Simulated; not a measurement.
LaSi in space group Pnma (No. 62; La on 4c, Si on 4c), DFT-LDA with PAW potentials, all energies at zero smearing, with the estimated change up to a 700 eV cutoff added, with one set of potentials and settings (totals compare only within such a set). Cell of 8 atoms (4 La, 4 Si): -26745.223 eV.

```json
[
 {"element": "La", "reference phase": "P6_3/mmc, 4 atoms in the cell", "E (eV/atom)": "-6076.1507"},
 {"element": "Si", "reference phase": "Fd-3m, 2 atoms in the cell", "E (eV/atom)": "-608.6481"}
]
```

Formation energy per atom, worked out: (-26745.223 − 4×(-6076.1507) − 4×(-608.6481))/8 = -0.753 eV/atom (-73 kJ per mol of atoms), at 0 K, without zero-point energy or fitted corrections.

Measured, for comparison: ΔH_f (eV/atom) -0.77 [room temperature; 298 K; as given in Amanda Wang, Ryan Kingsbury, Matthew McDermott et al., Scientific Reports (2021), doi:10.1038/s41598-021-94550-5] against -0.75. The calculation is for a static lattice.

The workflow started from an entry of the Crystallography Open Database (COD). Whether it is the stable phase at ambient conditions was not checked. Symmetry was held in the LDA relaxation; of distortions, only those at the zone centre were tested. The references are the lowest solids computed at this level, not always the standard phases. Scalar-relativistic: spin–orbit coupling is off unless named, which matters more the heavier the elements.

Potentials: the later of the program's two PAW sets.
